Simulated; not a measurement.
Problem. KZnF3 (cubic perovskite, Pm-3m) is relaxed with the unnamed program at the r²SCAN level (PAW). What lattice parameters of the conventional cell result?

Solution. a = 4.046 Å.

Problem. Is it a metal or does it have a gap at this level?

Solution. A gap of 4.64 eV, indirect.

Measured, for comparison: a (Å) 4.055 [room temperature; as given in R. M. Dubrovin, A. C. Garcia-Castro, N. V. Siverin et al., Physical review. B. (2021), arXiv:2110.13026] against 4.046. The calculation is for a static lattice.

Symmetry was held in the r²SCAN relaxation; phonons on a q-mesh show no instability.

Potentials: the later of the program's two PAW sets.
